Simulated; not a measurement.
# B2H (quartet): trial inputs and their diagnosis at angle B2–B1–H3 = 108.1°

3 inputs are run for B2H (quartet) as typed; the log has to tell whether the result can be used and what must change.

Method: the settings change from run to run; program: unnamed code, Gaussian basis.

9 further runs of the same task are left out: 1 for a mislabelled method, 6 that didn't finish, 2 set aside as unsound or not needed.

### 1 What is computed

The geometry derives from a PBE0/def2-TZVP stationary point (not a proven minimum). One angle is set to the value named; bond lengths are kept.

3 atoms, charge 0, spin multiplicity 4.

Atoms are counted from 1 here; the program's logs count them from 0.

Bond lengths: B1–B2 1.520 Å, B1–H3 1.178 Å. Angles: B2–B1–H3 108.1°.

As a file:

```xyz
3
B2H
B    -0.45724    0.00000    0.54552
B     0.43537    0.00000   -0.68531
H     0.23449    0.00000    1.49935
```

### 2 Input 1

in.yaml

```yaml
crystal:
  periodic: [false, false, false]
  atoms:
    - {symbol: B, position_ang: [-0.457236, 0.000000, 0.545521]}
    - {symbol: B, position_ang: [0.435374, 0.000000, -0.685310]}
    - {symbol: H, position_ang: [0.234488, 0.000000, 1.499347]}
basis:
  gaussian: {orbitals: cc-pVDZ}
magnetization: {spin_polarized: false, initial_magnetization: 3}
correlation: {active_space: {ras: {orbitals: [2, 3, 26], electrons: 8, max_holes: 2, max_particles: 2}, fixed_orbitals: true}}
accuracy: high
scf: {lower_state_search: light}
```

Command:

```sh
dft run in.yaml --threads 1 --pin off --events-out ev --progress --plain --max-ram 2393MiB
```

What it wrote:

```text
Functional definition: HF
  name "HF"
  cite "Fock, Z. Phys. 61, 126 (1930) doi:10.1007/BF01340294"
  parent pbe
  exchange = exact_x
  correlation = 0
677 factors; integrals over basis functions are off by at most 2.6e-9 eV
mean field evaluation 1: about -1352.5161 eV, gradient 9.3e0 eV
mean field evaluation 2: about -1352.5188 eV, gradient 9.3e0 eV
mean field evaluation 4: about -1353.7938 eV, gradient 1.4e0 eV
mean field evaluation 8: about -1353.8897 eV, gradient 1.6e-1 eV
mean field evaluation 16: about -1341.1040 eV, gradient 9.9e0 eV
mean field -1353.89095189 eV, -49.7545747817 hartree, gradient 1.4e-8 eV, S^2 3.750000; 1 other end points of the search recorded, 0 dependent functions left out
reference -1353.89095189 eV, -49.7545747817 hartree; 7, 4 occupied and 26, 29 virtual orbitals, 677 factors
Error: 8 electrons in 31 orbitals form no window around the highest filled level of the reference
```

Run time: 0.24 s. Hardware: 1 thread of Arm Neoverse V1, shared host.

Diagnosis: The run stopped with an error. The electron count of the restricted space is wrong. To mend it, count the correlated electrons again.

### 3 Input 2

in.yaml

```yaml
crystal:
  periodic: [false, false, false]
  atoms:
    - {symbol: B, position_ang: [0.485374, 0.050000, -0.385310]}
    - {symbol: B, position_ang: [0.435374, 0.000000, -0.685310]}
    - {symbol: H, position_ang: [0.234488, 0.000000, 1.499347]}
basis:
  gaussian: {orbitals: def2-mTZVP}
magnetization: {spin_polarized: false, initial_magnetization: 3}
correlation: {active_space: {window: {electrons: 3, orbitals: 9}}}
scf: {lower_state_search: off}
```

The command is unchanged.

What it wrote (excerpt; [...] marks lines left out):

```text
Functional definition: HF
  name "HF"
  cite "Fock, Z. Phys. 61, 126 (1930) doi:10.1007/BF01340294"
  parent pbe
[...]
384 factors; integrals over basis functions are off by at most 9.5e-5 eV
[...]
a density is far from that of the atoms, so the factors are made again for it
392 factors; integrals over basis functions are off by at most 9.3e-5 eV
[...]
mean field -1036.08734682 eV, -38.0755077105 hartree, gradient 7.7e-6 eV, S^2 3.750000; 1 other end points of the search recorded, 0 dependent functions left out
reference -1036.08734682 eV, -38.0755077105 hartree; 7, 4 occupied and 34, 37 virtual orbitals, 392 factors
state -1036.24308267 eV, -38.0812308974 hartree
Total energy: -1036.24308267 eV, -38.0812308974 hartree
Checks for a lower state left out: stability, starts, cluster_reference, orbital_swaps, neighbouring_geometries, increment
```

It took 1.6 s on 1 thread of Arm Neoverse V1, shared host.

What is wrong: The run converged, which proves nothing about the input. One atom lies on top of another. The shortest distance is 0.31 Å, against 1.18 Å in the geometry of step 1. Its energy belongs to another geometry. To mend it, restore its position.

### 4 Input 3

in.yaml

```yaml
crystal:
  periodic: [false, false, false]
  atoms:
    - {symbol: B, position_ang: [-0.457236, 0.000000, 0.545521]}
    - {symbol: B, position_ang: [0.435374, 0.000000, -0.685310]}
    - {symbol: H, position_ang: [0.234488, 0.000000, 1.499347]}
basis:
  gaussian: {orbitals: "6-31G*"}
magnetization: {spin_polarized: true, initial_magnetization: 7}
correlation: {method: ccsdt, electrons: all}
output: {forces: true}
```

The command is unchanged.

What it wrote (excerpt; [...] marks lines left out):

```text
Functional definition: HF
  name "HF"
  cite "Fock, Z. Phys. 61, 126 (1930) doi:10.1007/BF01340294"
  parent pbe
[...]
553 factors; integrals over basis functions are off by at most 1.9e-7 eV
[...]
mean field -1340.10533819 eV, -49.2479628224 hartree, gradient 5.7e-6 eV, S^2 15.750012; 0 other end points of the search recorded, 0 dependent functions left out
reference -1340.10533819 eV, -49.2479628224 hartree; 9, 2 occupied and 23, 30 virtual orbitals, 553 factors
second order -1.12983186 eV of doubles, -0.00000000 eV of singles
cycle   1  -1.33109930 eV  change   -2.0e-1 eV  update   2.8e-2
[...]
cycle   9  -1.40430307 eV  change   -7.3e-7 eV  update   6.4e-7
[...]
Total energy: -1341.50964125 eV, -49.2995700082 hartree
Atom 0 at    -0.457236     0.000000     0.545521 Å, force    -9.037321     0.000000     3.048647 eV/Å
Atom 1 at     0.435374     0.000000    -0.685310 Å, force     5.708146     0.000000    -8.669046 eV/Å
Atom 2 at     0.234488     0.000000     1.499347 Å, force     3.329175     0.000000     5.620399 eV/Å
Dipole moment:     0.003377     0.000000     0.819800 e Å
```

It took 27 s on 1 thread of Arm Neoverse V1, shared host; peak memory 0.5 GiB.

**Diagnosis.** The run converged, which proves nothing about the input. Far too many unpaired electrons are asked for. Its energy belongs to the state of multiplicity 8, not to the quartet that was meant. Fix: set initial_magnetization to that of the wanted state.

### 5 How the runs ended

```
input                   level                ended                                                cause    time
    1            CISD/cc-pVDZ  stopped by an error  the electron count of the restricted space is wrong  0.24 s
    2  CASSCF(3,9)/def2-mTZVP            converged                      one atom lies on top of another   1.6 s
    3     CCSDT on UHF/6-31G*            converged        far too many unpaired electrons are asked for    27 s
```

1 stopped by an error, 2 converged. The input that converges on a wrong geometry or spin is the dangerous one: no error points at it, so geometry and ⟨S²⟩ have to be checked.
